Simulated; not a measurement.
**H₃S+ (triplet): trial inputs and their diagnosis at distance S1–H3 = 2.113 Å**

2 inputs are run for H₃S+ (triplet) as typed; the log has to tell whether the result can be used and what must change.

Method: the settings change from run to run; program: unnamed code, Gaussian basis.

### Step 1. What is computed

The geometry derives from a PBE0/def2-TZVP stationary point (not a proven minimum). One bond is set to the value named and the two fragments are kept rigid.

4 atoms, charge 1, spin multiplicity 3.

Atoms are counted from 1 here; the program's logs count them from 0.

Bond lengths: S1–H2 1.357 Å, S1–H4 1.520 Å. Angles: H2–S1–H4 89.9°.

### Step 2. Try 1

in.yaml

```yaml
crystal:
  periodic: [false, false, false]
  atoms:
    - {symbol: S, position_ang: [0.000000, -0.039125, -0.017030]}
    - {symbol: H, position_ang: [0.000000, 1.318355, -0.017030]}
    - {symbol: H, position_ang: [0.000000, -0.036469, 2.095968]}
    - {symbol: H, position_ang: [0.000000, -0.037214, -1.537157]}
basis:
  gaussian: {orbitals: 6-31G}
total_charge: 1
magnetization: {spin_polarized: false, initial_magnetization: 2}
correlation: {method: sc_nevpt2, electrons: outside_noble_gas}
```

Run with:

```console
dft run in.yaml --threads 1 --pin off --events-out ev --progress --plain --max-ram 2393MiB
```

The log of the run:

```text
Error: this correlation method needs an active space: name one as the reference
```

Wall time 0.03 s (1 thread of AMD EPYC, shared host).

What is wrong: The run was refused. This method needs an active space and has none. To mend it, add an active_space block.

### Step 3. Try 2

in.yaml

```yaml
crystal:
  periodic: [false, false, false]
  atoms:
    - {symbol: S, position_ang: [0.000000, -0.039125, -0.017030]}
    - {symbol: H, position_ang: [0.000000, 1.318355, -0.017030]}
    - {symbol: H, position_ang: [0.000000, -0.036469, 2.095968]}
    - {symbol: H, position_ang: [0.000000, -0.037214, -1.537157]}
basis:
  gaussian: {orbitals: cc-pVDZ}
total_charge: 1
magnetization: {spin_polarized: false, initial_magnetization: 2}
correlation: {method: fic_mrcisd_q, electrons: outside_noble_gas, active_space: {window: {electrons: 4, orbitals: 4}, states: [{multiplicity: 3, irrep: Sigma, weights: [1]}]}}
scf: {lower_state_search: full}
```

Same command.

The log of the run:

```text
Functional definition: HF
  name "HF"
  cite "Fock, Z. Phys. 61, 126 (1930) doi:10.1007/BF01340294"
  parent pbe
  exchange = exact_x
  correlation = 0
the irreps are read with x along [0.000, 1.000, 0.000], y along [0.000, 0.000, 1.000] and z along [1.000, 0.000, 0.000] of the geometry given
613 factors; integrals over basis functions are off by at most 2.5e-7 eV
mean field evaluation 1: about -10851.5729 eV, gradient 9.7e0 eV
mean field evaluation 2: about -10851.6031 eV, gradient 9.7e0 eV
mean field evaluation 4: about -10852.6012 eV, gradient 1.4e0 eV
mean field evaluation 8: about -10852.6213 eV, gradient 3.2e-4 eV
mean field evaluation 16: about -10832.3618 eV, gradient 3.9e1 eV
mean field evaluation 32: about -10852.5862 eV, gradient 8.7e-1 eV
mean field evaluation 64: about -10852.6213 eV, gradient 1.6e-3 eV
mean field -10852.62134230 eV, -398.8264781587 hartree, gradient 8.9e-6 eV, S^2 2.000000; 4 other end points of the search recorded, 0 dependent functions left out
reference -10852.62134230 eV, -398.8264781587 hartree; 10, 8 occupied and 23, 25 virtual orbitals, 613 factors
Error: the irrep Sigma is not accepted for these orbitals, which take A', A'', or 1 to 2
```

Wall time 1.7 s (1 thread of AMD EPYC, shared host).

**Diagnosis.** The run stopped with an error. The symmetry label isn't in the molecule's group. Cure: name an irrep that the log lists.

### Step 4. Summary

```csv
try,level,ended,cause,time
1,'sc_nevpt2'/6-31G,refused,this method needs an active space and has none,0.03 s
2,"MRCISD+Q(4,4)/cc-pVDZ",stopped by an error,the symmetry label isn't in the molecule's group,1.7 s
```

1 refused, 1 stopped by an error.
